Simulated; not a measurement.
In the unnamed program at the PBEsol level (PAW), Ta in the bcc (W type) structure (Im-3m) relaxes to a = 3.281 Å.

Electronic character: metallic (no gap).

Measured, for comparison: a (Å) 3.299 [static lattice; 0 K; as given in Daniel Mejia-Rodriguez, S. B. Trickey, Physical review. B. (2018), arXiv:1807.09216] against 3.281. The calculation is for a static lattice.

The cell was relaxed with PBEsol under the symmetry of its start. The run is not spin-polarised. Scalar-relativistic: spin–orbit coupling is off unless named, which matters more the heavier the elements.

Potentials: the earlier of the program's two PAW sets. The files were generated under PBE; for other functionals the program regenerates the frozen cores, and for LDA and PBEsol the local potential too.
